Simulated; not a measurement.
# C4H8Cl2: one molecule under many settings

How do the results and run time of C4H8Cl2 respond when the settings are drawn wide?

Program: an electronic-structure code, Gaussian basis. Level of theory: the settings change from run to run. These are calculated values, not measurements.

## Step 1: The molecule

The geometry comes from an earlier relaxation with PBE0-D4 in a triple-zeta def2 set; it is a stationary point, not always the lowest conformer.

SMILES `CC(Cl)CCCl`, 14 atoms, charge 0, spin multiplicity 1.

Atoms are counted from 1 here; the program's logs count them from 0.

Bond lengths: C1–C2 1.510 Å, C1–H7 1.090 Å, C1–H8 1.092 Å, C1–H9 1.094 Å, C2–Cl3 1.804 Å, C2–C4 1.516 Å, C2–H10 1.092 Å, C4–C5 1.511 Å, C4–H11 1.095 Å, C4–H12 1.093 Å, C5–Cl6 1.783 Å, C5–H13 1.088 Å, C5–H14 1.091 Å. Angles: C2–C1–H7 111.0°, C2–C1–H8 110.6°, C2–C1–H9 109.6°, H7–C1–H8 108.5°, H7–C1–H9 108.5°, H8–C1–H9 108.5°, C1–C2–Cl3 109.1°, C1–C2–C4 112.6°, C1–C2–H10 110.3°, Cl3–C2–C4 110.0°, Cl3–C2–H10 104.3°, C4–C2–H10 110.1°, C2–C4–C5 113.4°, C2–C4–H11 107.6°, C2–C4–H12 109.5°, C5–C4–H11 109.1°, C5–C4–H12 109.9°, H11–C4–H12 107.1° and more.

As a file:

```
C    -1.5293   -1.1768    0.4223
C    -0.1372   -0.7858   -0.0137
Cl    1.0670   -1.6031    1.0519
C     0.0807    0.7144    0.0112
C     1.4346    1.1321   -0.5127
Cl    1.5848    2.9083   -0.5362
H    -1.6549   -2.2595    0.4058
H    -1.7300   -0.8206    1.4345
H    -2.2647   -0.7313   -0.2536
H     0.0722   -1.1797   -1.0108
H    -0.6995    1.1731   -0.6055
H    -0.0544    1.0865    1.0304
H     2.2400    0.7524    0.1126
H     1.5908    0.7901   -1.5364
```

## Step 2: r2SCAN0/aug-cc-pVDZ

Options: finite nuclei.

File in.yaml:

```yaml
crystal:
  periodic: [false, false, false]
  atoms:
    - {symbol: C, position_ang: [-1.529313, -1.176822, 0.422253]}
    - {symbol: C, position_ang: [-0.137211, -0.785768, -0.013674]}
    - {symbol: Cl, position_ang: [1.067012, -1.603050, 1.051853]}
    - {symbol: C, position_ang: [0.080692, 0.714442, 0.011216]}
    - {symbol: C, position_ang: [1.434613, 1.132109, -0.512712]}
    - {symbol: Cl, position_ang: [1.584820, 2.908272, -0.536207]}
    - {symbol: H, position_ang: [-1.654871, -2.259547, 0.405814]}
    - {symbol: H, position_ang: [-1.730020, -0.820631, 1.434537]}
    - {symbol: H, position_ang: [-2.264663, -0.731301, -0.253576]}
    - {symbol: H, position_ang: [0.072190, -1.179698, -1.010776]}
    - {symbol: H, position_ang: [-0.699529, 1.173063, -0.605461]}
    - {symbol: H, position_ang: [-0.054434, 1.086452, 1.030444]}
    - {symbol: H, position_ang: [2.239963, 0.752393, 0.112639]}
    - {symbol: H, position_ang: [1.590761, 0.790076, -1.536361]}
basis:
  gaussian: {orbitals: aug-cc-pVDZ, nuclear_model: gaussian}
hamiltonian: {xc: {name: r2SCAN0}}
```

Launch:

```bash
$ dft run in.yaml --threads 2 --pin off --events-out ev --progress --plain --max-ram 32768MiB --backend cpu
```

Output:

```text
Functional definition: r2SCAN0
  name "r2SCAN0"
  cite "Bursch, Neugebauer, Ehlert & Grimme, J. Chem. Phys. 156, 134105 (2022) doi:10.1063/5.0086040"
  cite "Furness, Kaplan, Ning, Perdew & Sun, J. Phys. Chem. Lett. 11, 8208 (2020) doi:10.1021/acs.jpclett.0c02405"
  cite "Furness, Kaplan, Ning, Perdew & Sun, J. Phys. Chem. Lett. 11, 9248 (2020) doi:10.1021/acs.jpclett.0c03077"
  parent r2scan
  parameter a = 0.25
  parameter k0 = 0.174
  parameter k1 = 0.065
  parameter a1 = 4.9479
  exchange = (1 - a)*r2scan_x(k0 = k0, k1 = k1, a1 = a1) + a*exact_x
  correlation = r2scan_c
2178 factors; their error is unknown
mean field evaluation 1: about -29309.6523 eV, gradient 6.6e1 eV
mean field evaluation 2: about -29303.8796 eV, gradient 7.9e1 eV
mean field evaluation 4: about -29320.3067 eV, gradient 3.9e0 eV
mean field evaluation 8: about -29320.3385 eV, gradient 5.1e-2 eV
mean field evaluation 16: about -29320.4949 eV, gradient 7.0e-5 eV
mean field -29320.49489104 eV, -1077.5083131005 hartree, gradient 1.7e-5 eV, S^2 0.000000; 0 other end points of the search recorded, 0 dependent functions left out
reference -29320.49491732 eV, -1077.5083140664 hartree; 33, 33 occupied and 185, 185 virtual orbitals, 2178 factors
Total energy: -29320.49491732 eV, -1077.5083140664 hartree
```

It took 10 s on 2 threads of AMD EPYC 7R13, shared host.

## Step 3: r2SCAN/cc-pVTZ

Set apart from the defaults: charge +1, multiplicity 2, density fitting with def2-universal-jkfit, high accuracy.

in.yaml, as its differences from that of step 2:

```diff
@@ -18,3 +18,6 @@
 basis:
-  gaussian: {orbitals: aug-cc-pVDZ, nuclear_model: gaussian}
-hamiltonian: {xc: {name: r2SCAN0}}
+  gaussian: {orbitals: cc-pVTZ, fitting: {mean_field: def2-universal-jkfit}}
+total_charge: 1
+magnetization: {spin_polarized: true, initial_magnetization: 1}
+hamiltonian: {xc: {name: r2SCAN}}
+accuracy: high
```

Launch:

```bash
$ dft run in.yaml --threads 2 --pin off --events-out ev --progress --plain --max-ram 32768MiB --backend cuda --devices 0, --max-vram 18GiB
```

Output, shortened:

```text
Functional definition: r2SCAN
  name "r2SCAN"
  cite "Furness, Kaplan, Ning, Perdew & Sun, J. Phys. Chem. Lett. 11, 8208 (2020) doi:10.1021/acs.jpclett.0c02405"
  cite "Furness, Kaplan, Ning, Perdew & Sun, J. Phys. Chem. Lett. 11, 9248 (2020) doi:10.1021/acs.jpclett.0c03077"
  parent r2scan
[...]
700 factors; integrals over basis functions are off by at most 9.4e-1 eV
[...]
mean field -29312.81426831 eV, -1077.2260554213 hartree, gradient 7.8e-8 eV, S^2 0.752555; 8 other end points of the search recorded, 0 dependent functions left out
reference -29312.81427101 eV, -1077.2260555204 hartree; 33, 32 occupied and 267, 268 virtual orbitals, 700 factors
Total energy: -29312.81427101 eV, -1077.2260555204 hartree
```

Wall time 21 s (1 × H100 (card shared with other runs) with 2 threads of AMD EPYC 7R13, shared host); peak host memory 1.1 GiB.

⟨S²⟩ 0.753.

## Step 4: PBE-QIDH/aug-cc-pVTZ

Set apart from the defaults: atoms shaken by 0.03 Å, high accuracy, the search for lower states set to off.

File in.yaml:

```yaml
crystal:
  periodic: [false, false, false]
  atoms:
    - {symbol: C, position_ang: [-1.545069, -1.180578, 0.419452]}
    - {symbol: C, position_ang: [-0.166877, -0.729727, -0.006620]}
    - {symbol: Cl, position_ang: [1.072433, -1.594784, 1.046289]}
    - {symbol: C, position_ang: [0.069763, 0.746328, 0.019999]}
    - {symbol: C, position_ang: [1.405084, 1.107856, -0.551740]}
    - {symbol: Cl, position_ang: [1.547181, 2.896386, -0.493786]}
    - {symbol: H, position_ang: [-1.688813, -2.264989, 0.352308]}
    - {symbol: H, position_ang: [-1.713613, -0.795294, 1.418711]}
    - {symbol: H, position_ang: [-2.234905, -0.706345, -0.263612]}
    - {symbol: H, position_ang: [0.089846, -1.218135, -0.976822]}
    - {symbol: H, position_ang: [-0.710372, 1.160641, -0.573995]}
    - {symbol: H, position_ang: [-0.042766, 1.116913, 1.001364]}
    - {symbol: H, position_ang: [2.266336, 0.776510, 0.119849]}
    - {symbol: H, position_ang: [1.626479, 0.752251, -1.563154]}
basis:
  gaussian: {orbitals: aug-cc-pVTZ}
hamiltonian: {xc: {name: PBE-QIDH}}
accuracy: high
scf: {lower_state_search: off}
output: {forces: true}
```

Launched as before.

Output, shortened:

```text
Functional definition: PBE-QIDH
  name "PBE-QIDH"
  cite "Brémond, Sancho-García, Pérez-Jiménez & Adamo, J. Chem. Phys. 141, 031101 (2014) doi:10.1063/1.4890314"
  cite "Perdew, Burke & Ernzerhof, Phys. Rev. Lett. 77, 3865 (1996) doi:10.1103/PhysRevLett.77.3865"
[...]
6958 factors; integrals over basis functions are off by at most 3.4e-9 eV
[...]
mean field -29297.38009814 eV, -1076.6588601292 hartree, gradient 3.4e-8 eV, S^2 0.000000; 0 other end points of the search recorded, 0 dependent functions left out
14 core orbitals not correlated: weight in the atoms' cores, before any rotation towards them, 1.000 or more for the frozen orbitals, at most 0.000 for the correlated occupied ones
reference -29297.38010026 eV, -1076.6588602069 hartree; 19, 19 occupied and 435, 435 virtual orbitals, 6958 factors
second order -33.69878546 eV of doubles, -0.00000000 eV of singles
[...]
Atom 5 at     1.547181     2.896386    -0.493786 Å, force     0.028389    -0.067669    -0.372937 eV/Å
Atom 6 at    -1.688813    -2.264989     0.352308 Å, force     0.231515     0.439539     0.218693 eV/Å
Atom 7 at    -1.713613    -0.795294     1.418711 Å, force    -0.309032    -0.270113     0.141052 eV/Å
Atom 8 at    -2.234905    -0.706345    -0.263612 Å, force    -0.408916     0.098519    -0.076961 eV/Å
Atom 9 at     0.089846    -1.218135    -0.976822 Å, force    -0.345811     0.900881     0.515732 eV/Å
Atom 10 at    -0.710372     1.160641    -0.573995 Å, force    -0.594036     0.597760    -0.560333 eV/Å
Atom 11 at    -0.042766     1.116913     1.001364 Å, force     0.007911     0.433537     1.117593 eV/Å
Atom 12 at     2.266336     0.776510     0.119849 Å, force    -1.429727     0.173636    -0.996850 eV/Å
Atom 13 at     1.626479     0.752251    -1.563154 Å, force    -0.423041     0.236197     0.260683 eV/Å
Dipole moment:    -0.413766    -0.207191    -0.238459 e Å
Checks for a lower state left out: starts, cluster_reference, orbital_swaps, neighbouring_geometries, increment
```

It took 27 s on 1 × H100 (card shared with other runs) with 2 threads of AMD EPYC 7R13, shared host; peak host memory 8.1 GiB.

Largest force 2.414 eV/Å, dipole 2.50 D.

## Step 5: B3LYP5/def2-TZVP

Options: charge +1, multiplicity 2, restricted open-shell orbitals.

File in.yaml:

```yaml
crystal:
  periodic: [false, false, false]
  atoms:
    - {symbol: C, position_ang: [-1.529313, -1.176822, 0.422253]}
    - {symbol: C, position_ang: [-0.137211, -0.785768, -0.013674]}
    - {symbol: Cl, position_ang: [1.067012, -1.603050, 1.051853]}
    - {symbol: C, position_ang: [0.080692, 0.714442, 0.011216]}
    - {symbol: C, position_ang: [1.434613, 1.132109, -0.512712]}
    - {symbol: Cl, position_ang: [1.584820, 2.908272, -0.536207]}
    - {symbol: H, position_ang: [-1.654871, -2.259547, 0.405814]}
    - {symbol: H, position_ang: [-1.730020, -0.820631, 1.434537]}
    - {symbol: H, position_ang: [-2.264663, -0.731301, -0.253576]}
    - {symbol: H, position_ang: [0.072190, -1.179698, -1.010776]}
    - {symbol: H, position_ang: [-0.699529, 1.173063, -0.605461]}
    - {symbol: H, position_ang: [-0.054434, 1.086452, 1.030444]}
    - {symbol: H, position_ang: [2.239963, 0.752393, 0.112639]}
    - {symbol: H, position_ang: [1.590761, 0.790076, -1.536361]}
basis:
  gaussian: {orbitals: def2-TZVP}
total_charge: 1
magnetization: {spin_polarized: false, initial_magnetization: 1}
hamiltonian: {xc: {name: B3LYP5}}
output: {forces: true}
```

Launch:

```bash
$ dft run in.yaml --threads 2 --pin off --events-out ev --progress --plain --max-ram 32768MiB --backend cpu
```

Output, shortened:

```text
Functional definition: B3LYP5
  name "B3LYP5"
  cite "Stephens, Devlin, Chabalowski & Frisch, J. Phys. Chem. 98, 11623 (1994) doi:10.1021/j100096a001"
  cite "Becke, Phys. Rev. A 38, 3098 (1988) doi:10.1103/PhysRevA.38.3098"
  cite "Lee, Yang & Parr, Phys. Rev. B 37, 785 (1988) doi:10.1103/PhysRevB.37.785"
  cite "Vosko, Wilk & Nusair, Can. J. Phys. 58, 1200 (1980) doi:10.1139/p80-159"
[...]
1598 factors; their error is unknown
[...]
mean field -29310.86787628 eV, -1077.1545268336 hartree, gradient 1.7e-6 eV, S^2 0.750000; 8 other end points of the search recorded, 0 dependent functions left out
[...]
reference -29310.86816348 eV, -1077.1545373878 hartree; 33, 32 occupied and 213, 214 virtual orbitals, 1598 factors
Total energy: -29310.86816348 eV, -1077.1545373878 hartree
Atom 0 at    -1.529313    -1.176822     0.422253 Å, force    -0.792690    -0.148959     0.622368 eV/Å
[...]
Atom 4 at     1.434613     1.132109    -0.512712 Å, force     0.205145     0.023266    -0.899553 eV/Å
Atom 5 at     1.584820     2.908272    -0.536207 Å, force    -0.047639    -0.325226     0.093409 eV/Å
Atom 6 at    -1.654871    -2.259547     0.405814 Å, force     0.052398     0.048484    -0.055817 eV/Å
Atom 7 at    -1.730020    -0.820631     1.434537 Å, force    -0.070980    -0.023178    -0.035678 eV/Å
Atom 8 at    -2.264663    -0.731301    -0.253576 Å, force     0.154702     0.028985    -0.049776 eV/Å
Atom 9 at     0.072190    -1.179698    -1.010776 Å, force     0.008843    -0.089422     0.099720 eV/Å
Atom 10 at    -0.699529     1.173063    -0.605461 Å, force    -0.020114    -0.106993     0.048207 eV/Å
Atom 11 at    -0.054434     1.086452     1.030444 Å, force    -0.041239     0.000541    -0.041181 eV/Å
Atom 12 at     2.239963     0.752393     0.112639 Å, force     0.289449    -0.094563     0.379763 eV/Å
Atom 13 at     1.590761     0.790076    -1.536361 Å, force     0.156065     0.090751     0.027905 eV/Å
Dipole moment:    -0.175527    -0.039795    -0.210062 e Å
```

Wall time 61 s (2 threads of AMD EPYC 7R13, shared host); peak memory 1.2 GiB.

Largest force 1.398 eV/Å.

## Step 6: rPW86-PBE/cc-pVTZ

Set apart from the defaults: D4 dispersion, relativity set to none.

in.yaml, as its differences from that of step 5:

```diff
@@ -18,6 +18,3 @@
 basis:
-  gaussian: {orbitals: def2-TZVP}
-total_charge: 1
-magnetization: {spin_polarized: false, initial_magnetization: 1}
-hamiltonian: {xc: {name: B3LYP5}}
-output: {forces: true}
+  gaussian: {orbitals: cc-pVTZ}
+hamiltonian: {xc: {name: rPW86-PBE}, dispersion: d4, pseudopotentials: {relativity: none}}
```

Launch:

```bash
$ dft run in.yaml --threads 2 --pin off --events-out ev --progress --plain --max-ram 32768MiB --backend cuda --devices 0, --max-vram 18GiB
```

Output:

```text
Functional definition: rPW86-PBE
  name "rPW86-PBE"
  cite "Murray, Lee & Langreth, J. Chem. Theory Comput. 5, 2754 (2009) doi:10.1021/ct900365q"
  cite "Perdew, Burke & Ernzerhof, Phys. Rev. Lett. 77, 3865 (1996) doi:10.1103/PhysRevLett.77.3865"
  parent pbe
  exchange = rpw86_x
  correlation = pbe_c
1682 factors; their error is unknown
mean field evaluation 1: about -29340.1875 eV, gradient 8.6e1 eV
mean field evaluation 2: about -29300.3007 eV, gradient 1.5e2 eV
mean field evaluation 4: about -29357.1830 eV, gradient 1.3e1 eV
mean field evaluation 8: about -29357.5670 eV, gradient 3.5e-1 eV
mean field evaluation 16: about -29357.5200 eV, gradient 8.6e-4 eV
mean field -29357.51995710 eV, -1078.8689591815 hartree, gradient 4.8e-5 eV, S^2 0.000000; 0 other end points of the search recorded, 0 dependent functions left out
reference -29357.52007496 eV, -1078.8689635129 hartree; 33, 33 occupied and 267, 267 virtual orbitals, 1682 factors
Total energy: -29357.89886602 eV, -1078.8828838275 hartree
```

Run time: 3.4 s. Hardware: 1 × H100 (card shared with other runs) with 2 threads of AMD EPYC 7R13, shared host; peak host memory 0.88 GiB.

(Continued in part 2 of 2.)
